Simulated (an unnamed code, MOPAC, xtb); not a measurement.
The molecule CCl, multiplicity 2 (the spin of the measured ground state).

Seven points along R, fitted to fifth degree in 1/R; most abundant isotopes. Runs in def2 and cc sets follow the lowest solution found near the PBE0 minimum.

Run with the unnamed code with Gaussian orbitals; MOPAC for AM1, PM6, PM7 (differences of heats of formation); xtb for the GFN methods.  The GFN methods have no spin term and hold the electronic entropy of 300 K.

```tsv
level	r_e (Å)	ω_e (cm⁻¹)	α_e (cm⁻¹)	B_e (cm⁻¹)	D_e (eV)	dipole (D)
AM1	1.619	976	0.0054	0.720	-	-
PM6	1.661	785	0.0040	0.684	-	-
PM7	1.673	737	0.0057	0.674	-	-
GFN1-xTB	1.579	1104	0.0074	0.757	-	-
GFN2-xTB	1.590	988	0.0072	0.746	-	-
SVWN5/def2-TZVPP	1.635	897	0.0068	0.706	5.46	1.83
PBE/def2-TZVPP	1.660	856	0.0067	0.685	4.76	1.62
r2SCAN/def2-TZVPP	1.654	869	0.0067	0.690	4.39	1.55
B97M-V/def2-TZVPP	1.646	886	0.0068	0.697	4.38	1.56
B3LYP/def2-TZVPP	1.656	854	0.0068	0.688	4.22	1.52
PBE0/def2-TZVPP	1.645	892	0.0066	0.698	4.39	1.55
BHLYP/def2-TZVPP	1.643	887	0.0067	0.699	3.81	1.42
CAM-B3LYP/def2-TZVPP	1.641	889	0.0067	0.700	4.15	1.58
wB97X-V/def2-TZVPP	1.643	903	0.0064	0.699	4.26	1.54
wB97M-V/def2-TZVPP	1.643	893	0.0065	0.699	4.29	1.59
B2PLYP/def2-TZVPP	1.651	871	0.0068	0.692	4.17	-
CCSD/aug-cc-pV(T+d)Z	1.653	878	0.0066	0.690	-	-
CCSD/def2-TZVPP	1.652	883	0.0066	0.691	3.77	-
CCSD/aug-cc-pV(Q+d)Z	1.648	886	0.0066	0.695	-	-
CCSD/def2-QZVPP	1.648	887	0.0066	0.695	3.88	-
CCSD(T)/aug-cc-pV(T+d)Z	1.658	866	0.0067	0.687	-	-
CCSD(T)/def2-TZVPP	1.656	873	0.0067	0.688	4.00	-
CCSD(T)/aug-cc-pV(Q+d)Z	1.652	875	0.0067	0.691	-	-
CCSD(T)/def2-QZVPP	1.652	877	0.0066	0.691	4.11	-
CCSD(T)/CBS(aug-cc-pV(T+d)Z, aug-cc-pV(Q+d)Z)	1.650	878	0.0067	0.693	-	-
CCSD(T)/CBS(def2-TZVPP, def2-QZVPP)	1.651	879	0.0066	0.692	-	-
```

D_e counts from each atom's lowest state at the same level, without counterpoise or zero-point energy.

Cores are frozen in the correlated methods. CBS: X⁻³ extrapolation of the correlation energy, Hartree–Fock from the larger set. The state reached by AM1, PM6, PM7 isn't checked; PM7 holds dispersion and hydrogen-bond terms.

Measured for the ground state: r_e 1.645 Å [Huber and Herzberg (1979), NIST Chemistry WebBook]. ω_e 876.9 cm-1, ω_e x_e 5.447 cm-1, B_e 0.69714 cm-1, α_e 0.0068528 cm-1 [Irikura, J. Phys. Chem. Ref. Data 36, 389 (2007)]. D_0 4.054 ± 0.14 eV (a handbook's tabulated 298 K bond energy less 3RT/2; such tables hold older values) [Luo, bond dissociation energies, CRC Handbook].
